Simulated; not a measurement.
**AlBHO (doublet): inputs that go wrong at a displaced geometry (v2)**

2 inputs are run for AlBHO (doublet) as typed; the log has to tell whether the result can be used and what must change.

Program: an electronic-structure code, Gaussian basis. Level of theory: the settings change from run to run. These are calculated values, not measurements.

17 further runs of the same task are left out: 6 that didn't finish, 11 set aside as unsound or not needed.

### 1 The system

The geometry is a PBE0/def2-TZVP stationary point (not a proven minimum) with its atoms shifted at random (size 0.100 Å).

4 atoms, charge 0, spin multiplicity 2.

Atoms are counted from 1 here; the program's logs count them from 0.

Bond lengths: B1–Al2 2.025 Å, B1–H4 1.206 Å, Al2–O3 1.609 Å. Angles: Al2–B1–H4 173.9°, B1–Al2–O3 172.5°.

### 2 Input 1

Input file in.yaml:

```yaml
crystal:
  periodic: [false, false, false]
  atoms:
    - {symbol: B, position_ang: [0.034169, 0.012568, 0.587328]}
    - {symbol: Al, position_ang: [-0.053082, 0.016999, -0.480495]}
    - {symbol: O, position_ang: [-0.012534, -0.000159, -1.330962]}
    - {symbol: H, position_ang: [0.031447, -0.029408, 1.224129]}
basis:
  gaussian: {orbitals: def2-SVP}
magnetization: {spin_polarized: false, initial_magnetization: 1}
hamiltonian: {xc: hf}
accuracy: high
output: {orbitals: {seedname: orbitals}}
```

Launch:

```sh
dft run in.yaml --threads 1 --pin off --events-out ev --progress --plain --max-ram 2393MiB
```

Standard output:

```text
Functional definition: HF
  name "HF"
  cite "Fock, Z. Phys. 61, 126 (1930) doi:10.1007/BF01340294"
  parent pbe
  exchange = exact_x
  correlation = 0
904 factors; integrals over basis functions are off by at most 3.9e-9 eV
mean field evaluation 1: about -9199.6400 eV, gradient 4.2e1 eV
mean field evaluation 2: about -9199.9184 eV, gradient 4.2e1 eV
mean field evaluation 4: about -9203.9654 eV, gradient 6.1e0 eV
mean field evaluation 8: about -9204.0891 eV, gradient 7.5e-1 eV
mean field evaluation 16: about -9204.0948 eV, gradient 2.2e-2 eV
mean field evaluation 32: about -9204.0962 eV, gradient 7.4e-1 eV
mean field evaluation 64: about -9204.1014 eV, gradient 1.4e-2 eV
mean field evaluation 96: about -9204.1014 eV, gradient 1.4e-2 eV
mean field evaluation 128: about -9204.1075 eV, gradient 4.1e-2 eV
mean field evaluation 160: about -9204.1073 eV, gradient 3.6e-3 eV
mean field -9204.10750533 eV, -338.2447120526 hartree, gradient 1.1e-8 eV, S^2 0.750000; 2 other end points of the search recorded, 0 dependent functions left out
reference -9204.10750533 eV, -338.2447120526 hartree; 14, 13 occupied and 37, 38 virtual orbitals, 904 factors
Total energy: -9204.10750533 eV, -338.2447120526 hartree
```

It took 1.1 s on 1 thread of AMD EPYC 9R45, shared host.

Diagnosis: The run converged, which proves nothing about the input. The coordinates are scaled by the bohr-ångström factor. The shortest distance is 0.64 Å, against 1.21 Å in the geometry of step 1. Its energy belongs to another geometry. Fix: restore the coordinates in ångström.

### 3 Input 2

Input file in.yaml:

```yaml
crystal:
  periodic: [false, false, false]
  atoms:
    - {symbol: B, position_ang: [0.064568, 0.023749, 1.109841]}
    - {symbol: Al, position_ang: [-0.100306, 0.032123, -0.907965]}
    - {symbol: O, position_ang: [-0.023685, -0.000301, -2.515045]}
    - {symbol: H, position_ang: [0.059423, -0.055571, 2.313169]}
basis:
  gaussian: {orbitals: STO-3G}
magnetization: {spin_polarized: false, initial_magnetization: 1}
hamiltonian: {xc: pbe}
correlation: {method: fic_mrcisd_q, electrons: outside_noble_gas, active_space: {window: {electrons: 3, orbitals: 3}}}
scf: {lower_state_search: light}
```

The command is unchanged.

Standard output:

```text
Error: invalid value for `correlation.active_space`: it starts from restricted Hartree–Fock orbitals; set hamiltonian.xc: hf without magnetization.spin_polarized
```

Run time: 0.03 s. Hardware: 1 thread of AMD EPYC 9R45, shared host.

What is wrong: The run was refused. An active space is asked on a functional's orbitals. Fix: start from Hartree-Fock.

### 4 Summary

```csv
input,level,ended,cause,time
1,HF/def2-SVP,converged,the coordinates are scaled by the bohr-ångström factor,1.1 s
2,"MRCISD+Q(3,3)/STO-3G",refused,an active space is asked on a functional's orbitals,0.03 s
```

1 converged, 1 refused. The input that converges on a wrong geometry or spin is the dangerous one: no error points at it, so geometry and ⟨S²⟩ have to be checked.
